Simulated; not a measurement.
# Hydrogen sulfide (H2S): one species, many methods

How much do the methods differ for hydrogen sulfide (H2S)? The plan is to run it at one geometry with functionals of several rungs and with coupled cluster. The yardstick is the atomisation energy at the CCSD(T) limit.

Program: an electronic-structure code, Gaussian basis. Level of theory: functionals in def2-TZVPP, the program's frozen cores in correlated methods. These are calculated values, not measurements.

The runs, in order: LDA (SPW92), PBE-D4, revPBE-D4, BLYP-D4, r2SCAN-D4, B97M-V, PBE0-D4, B3LYP-D4, r2SCANh-D4, r2SCAN0-D4, HSE06-D4, BHLYP-D4, CAM-B3LYP-D4, LC-ωPBE, ωB97X-V, ωB97M-V, B2PLYP, PBE-QIDH; CCSD(T)/def2-SVP; CCSD(T)/def2-TZVPP; CCSD(T)/def2-QZVPP; extrapolation to the limit; RPA on PBE.

## 1. The geometry

The geometry comes from an earlier relaxation with PBE0-D4 in a triple-zeta def2 set; it is a stationary point.

SMILES `S`, 3 atoms, charge 0, spin multiplicity 1.

Atoms are counted from 1 here; the program's logs count them from 0.

Bond lengths: S1–H2 1.341 Å, S1–H3 1.341 Å. Angles: H2–S1–H3 92.3°.

## 2. LDA

This LDA is Slater exchange with PW92 correlation.

in.yaml reads:

```yaml
crystal:
  periodic: [false, false, false]
  atoms:
    - {symbol: S, position_ang: [0.495498, -0.280650, 0.243885]}
    - {symbol: H, position_ang: [0.097931, 0.997712, 0.162375]}
    - {symbol: H, position_ang: [-0.593428, -0.717071, -0.406260]}
basis:
  gaussian: {orbitals: def2-TZVPP}
hamiltonian: {xc: lda}
output: {orbitals: {seedname: orbitals}}
```

The run is started by

```
$ dft run in.yaml --threads 2 --pin off --events-out ev --progress --plain --max-ram 32768MiB --backend cpu
```

Further steps of the session: PBE-D4 (GGA); revPBE-D4 (GGA); BLYP-D4 (GGA); r2SCAN-D4 (meta-GGA); B97M-V (meta-GGA); PBE0-D4 (hybrid); B3LYP-D4 (hybrid); r2SCANh-D4 (hybrid); r2SCAN0-D4 (hybrid); HSE06-D4 (hybrid); BHLYP-D4 (hybrid); CAM-B3LYP-D4 (range-separated); LC-ωPBE (range-separated); ωB97X-V (range-separated); ωB97M-V (range-separated); B2PLYP (double hybrid); PBE-QIDH (double hybrid); CCSD(T) in def2-SVP; CCSD(T) in def2-TZVPP; CCSD(T) in def2-QZVPP; RPA on PBE orbitals.

**Question.** What will the summary of the whole plan be? Wanted: atomisation energy, CCSD(T)/CBS; farthest beyond LDA; mean size of error, GGA; mean size of error, meta-GGA; mean size of error, hybrid; mean size of error, range-separated; mean size of error, double hybrid; gap, smallest and largest; T1 diagnostic.

The runs gave:

| quantity | value |
| --- | --- |
| atomisation energy, CCSD(T)/CBS | 183.8 kcal/mol |
| functionals within 0.9 kcal/mol (0.5 %) | ωB97X-V |
| farthest beyond LDA | LC-ωPBE (-6.3 kcal/mol) |
| mean size of error, GGA | 2.6 kcal/mol |
| mean size of error, meta-GGA | 1.5 kcal/mol |
| mean size of error, hybrid | 3.4 kcal/mol |
| mean size of error, range-separated | 2.3 kcal/mol |
| mean size of error, double hybrid | 4.3 kcal/mol |
| gap, smallest and largest | 5.68 eV (BLYP-D4), 13.30 eV (LC-ωPBE) |
| T1 diagnostic | 0.0094 |
| triples share of the correlation energy | 3.6 % |

**Reading.** The LDA atomisation energy is off by 22.6 kcal/mol (12 %): it overbinds. PBE-D4 is off by -1.3 kcal/mol. Double hybrids carry the basis error of their MP2 part in triple zeta, and no dispersion term here, so their miss is partly the set-up's. By mean error the best rung here is meta-GGA (1.5 kcal/mol) and the worst beyond LDA is double hybrid (4.3 kcal/mol). Misses under about 0.9 kcal/mol are within the doubt on the reference itself, which lacks core-valence correlation, relativity and higher excitations. Hartree-Fock recovers 70 % of the binding; the rest is correlation. CCSD(T) in def2-SVP is off by -15.0 kcal/mol, worse than the median functional, from the basis alone. Orbital gaps span 5.7 to 13.3 eV; exact exchange widens them.

**Sources of the measured values.**

For the gas, Raman spectroscopy puts the symmetric stretch ν₁ at 2602 cm⁻¹ at room temperature, in a natural fluid inclusion that also holds CH₄, CO₂ and N₂ [3]. Infrared absorption of H₂S diluted in SF₆ has its characteristic peak at 2625 cm⁻¹ [2]. The first is assigned to ν₁ but lies roughly 10 cm⁻¹ below the value of the isolated molecule, as expected for a dense gas mixture. The second is a maximum within the rotational structure, not a band origin, and does not separate the symmetric from the antisymmetric stretch.

In ice at 10 K, H₂S formed from SO₂ and H atoms absorbs at 2559 cm⁻¹ [1]. A small band at 1860 cm⁻¹ in the deuterium experiment is assigned to the D–S stretch of solid D₂S [1]. Both belong to molecules with neighbours, which lower the stretching frequency, so the gas values suit a free-molecule calculation better. Harmonic S–H frequencies should be expected roughly 4% above the measured fundamentals.

Photofragment excitation of jet-cooled H₂S in argon gives a single rovibronic line, 0₀₀–1₁₀ (upper–lower), at 71877.7 cm⁻¹, and a feature dominated by 1₁₀–0₀₀ at 71916.5 cm⁻¹ [4]. The rotationless band origin lies between them. These lines test energy differences between specific levels, not a vertical excitation energy.

Sources

[1] "Chemical pathways of SO2 with hydrogen atoms on interstellar ice analogues" (2024, arXiv:2411.09129)
[2] "Electrochemical and Infrared Absorption Spectroscopy Detection of SF6 Decomposition Products" (2017, doi:10.3390/s17112627)
[3] "Phase transitions in natural C-O-H-N-S fluid inclusions - implications for gas mixtures and the behavior of solid H2S at low temperatures" (2021, doi:10.1038/s41467-021-27269-6)
[4] "Rotational and nuclear-spin level dependent photodissociation dynamics of H2S" (2021, doi:10.1038/s41467-021-24782-6)

Cost: 21 of the runs behind this (inputs of 3 atoms) needed 0.15 to 75 s of wall time each (median 0.36 s), on 2 threads (processor not recorded). Among them: CCSD(T)/def2-SVP single point, 0.15 s; PBE-D4/def2-TZVPP single point, 0.2 s; PBE0-D4/def2-TZVPP single point, 0.25 s; wB97X-V/def2-TZVPP single point, 0.45 s; LC-wPBE/def2-TZVPP single point, 0.66 s; BHLYP-D4/def2-TZVPP single point, 75 s. Each time covers all that its run computed. The program was a development build.
